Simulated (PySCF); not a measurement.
# gauche n-Propyl Isocyanide (C4H7N): NMR shifts

What NMR shifts should gauche n-Propyl Isocyanide (C4H7N) (`[C-]#[N+]CCC`) show?

Computed with PySCF 2.14.0, with density-fitted response routines of our own, on a single molecule in the gas phase. Atoms count from 0, in the outputs and in this text.

## (1) Starting geometry

12 atoms, charge 0, multiplicity 1; geometry from: GFN2-xTB.

Bonds of the start (Å): C0–N1 1.16, N1–C2 1.40, C2–C3 1.53, C3–C4 1.52, C2–H5 1.10, C2–H6 1.10, C3–H7 1.09, C3–H8 1.09, C4–H9 1.09, C4–H10 1.09, C4–H11 1.09.

## (2) NMR shieldings: PBE0/pcSseg-1

Job settings and geometry (Å):

```
{"job": {"kind": "nmr", "xc": "PBE0", "basis": "pcSseg-1"}, "charge": 0, "multiplicity": 1}
C      2.429710     1.172900     0.648760
N      1.726657     0.278243     0.412332
C      0.857687    -0.775435     0.105536
C     -0.371766    -0.272756    -0.658457
C     -1.240412     0.635750     0.202757
H      0.552039    -1.252216     1.043459
H      1.408428    -1.504483    -0.498931
H     -0.948197    -1.140308    -0.986239
H     -0.039781     0.268866    -1.546930
H     -0.668733     1.495649     0.545825
H     -2.093364     0.994607    -0.367636
H     -1.611069     0.098497     1.073497
```

Method: GIAO PBE0/pcSseg-1 NMR shielding, non-relativistic, gas phase.

The run is started by

```bash
$ OMP_NUM_THREADS=1 python probes_run.py task.json out
```

The driver reads the jobs from task.json and runs them one after another.

Predict these results of the whole session: ¹³C shifts against TMS (PBE0/pcSseg-1); ¹H shifts against TMS (PBE0/pcSseg-1, means over atoms taken as alike); ¹⁵N shifts against NH3 (PBE0/pcSseg-1).

The runs gave:

```
                                                              quantity                                                  value
                                ¹³C shifts against TMS (PBE0/pcSseg-1)                            181.9, 42.4, 28.5, 13.5 ppm
¹H shifts against TMS (PBE0/pcSseg-1, means over atoms taken as alike)                                   3.46, 1.64, 1.28 ppm
                                ¹⁵N shifts against NH3 (PBE0/pcSseg-1)                                              192.9 ppm
                              measured, and computed on the same scale  C2 δ 43.4, 42.4; C3 δ 22.9, 28.5; C4 δ 11.0, 13.5 ppm
```

In words: At PBE0/pcSseg-1: The widest tensor belongs to N1: span 432 ppm, with a paramagnetic part of -261 ppm. Against the measured ¹³C shifts the unscaled results are off by 3.1 ppm on average (signed mean +2.4, 3 signals). Vibration, temperature and solvent are missing from the calculation, and it holds one conformer, so part of the miss against the measured shifts is not the functional's.

**Sources of the measured values.**

Pretsch, Buehlmann, Badertscher, Structure Determination of Organic Compounds, 4th ed. (2009) reports, for a solution: ¹³C shift of C2 against TMS 43.4 ppm; ¹³C shift of C3 against TMS 22.9 ppm; ¹³C shift of C4 against TMS 11 ppm.

The PBE0/pcSseg-1 NMR shielding run behind this (12 atoms in its input) took 9.1 s (wall time) on one thread (processor not recorded).
